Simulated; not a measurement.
According to the unnamed program at the LDA level (PAW), SnSe in the orthorhombic phase (Pnma; Sn on 4c, Se on 4c) relaxes to a = 11.333 Å, b = 4.117 Å, c = 4.313 Å. Its formation energy from the elements is -0.43 eV/atom, with no fitted shifts.

It is gapped at this level: 0.33 eV (indirect). Electrons at the band edge weigh 0.050, 0.13, 0.49 mₑ (principal values). The hole mass is 0.11, 0.24, 0.51 mₑ (principal values).

An equation-of-state fit gives a bulk modulus of 39.7 GPa. The elastic constants imply a Debye temperature near 216 K. Without the LO–TO term the highest mode at Γ lies at 181 cm⁻¹.

Measured, for comparison: gap (eV) 0.91 [compiled measured gap; temperature not stated; as given in Manish Kothakonda, Aaron D. Kaplan, Eric B. Isaacs et al., ACS Materials Au (2022), arXiv:2208.02841] against 0.33 (no spin–orbit coupling). The calculation is for a static lattice.

The cell was relaxed with LDA under the symmetry of its start. A crystal of weakly bound layers computed without a dispersion correction: the cell and the soft elastic constants depend strongly on that. The references are the lowest solids computed at this level, not always the standard phases. Spin–orbit coupling is left out wherever it is not named.

Potentials: the earlier of the program's two PAW sets. The files were generated under PBE; for other functionals the program regenerates the frozen cores, and for LDA and PBEsol the local potential too.
